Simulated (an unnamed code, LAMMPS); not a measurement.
Ladder of methods for the dielectric constant ε0 (ions relaxed) of zinc-blende ZnS

Reference value: 8 (measured, 300 K, not corrected to a static lattice; as tabulated in Rakita et al. (2019), arXiv:1907.03971).

```csv
level (code),value,cell (Å³/atom)
"ionic model grunwald2012 (rigid ions, LAMMPS)",2.14,20.54
"ionic model hamad2002 (shell model, LAMMPS)",6.24,19.84
LDA (unnamed code),8.81,18.57
PBE (unnamed code),___,20.16
PBEsol (unnamed code),9.00,19.21
r²SCAN (unnamed code),___,19.56
```

Fill in the missing entries.


- PBE (unnamed code), value: 9.38
- r²SCAN (unnamed code), value: 8.52

Differences against the reference: ionic model grunwald2012 -73 %, ionic model hamad2002 -22 %, LDA +10.1 %, PBE +17.3 %, PBEsol +12.5 %, r²SCAN +6.5 %.

Closest of the ranked levels: r²SCAN (+6.5 %). Farthest off among them: ionic model grunwald2012 (-73 %).

The reference isn't brought to a static lattice, while the calculations are for one, so the differences are not the levels' errors alone.  Rigid ions have no electronic screening (ε∞ = 1). Each level is taken at its own relaxed cell. Cutoffs differ between the levels. The unnamed code's density-functional and Hartree–Fock values are scalar-relativistic unless marked +SOC, with PAW data made under PBE.

Empirical potentials (ionic model grunwald2012, ionic model hamad2002) are fitted to chosen data: where that held the value shown, agreement is built in, and what lay outside the fit can be far off.

Differences are worked out from the printed values.
